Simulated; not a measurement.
For rock-salt MgS, PBE (plane waves, PAW) gives:

```
Item                         Result
-------------------  --------------
lattice parameter a         5.230 Å
formation enthalpy   -1.443 eV/atom
```

Task: What does r²SCAN-D4 (plane waves, PAW) give for the same quantities?

Result: 
- lattice constant a: 5.184 Å (drops by 0.9 %)
- formation enthalpy: -1.723 eV/atom (moves by -0.280 eV/atom)

Both formation enthalpies are static-lattice 0 K values against hcp Mg and α-S. At r²SCAN-D4, a distance in one of these relaxed elemental references lies near a switch of the dispersion term, which can move that cell and with it the formation enthalpy.

For comparison: lattice constant a 5.188 Å (measured, corrected for zero-point motion; as tabulated in Goldzak et al. (2022), arXiv:2208.04865); formation enthalpy -1.79 eV/atom (measured, 298 K, no zero-point or thermal correction; as tabulated in Zhang et al. (2018), doi:10.1038/s41524-018-0065-z).

Changes are worked out from the printed values.

Unless a cell is named, each level is at its own relaxed cell (PBE 17.88, r²SCAN-D4 17.41 Å³/atom).

The program's density-functional and Hartree–Fock values are scalar-relativistic unless marked +SOC, with PAW data made under PBE.
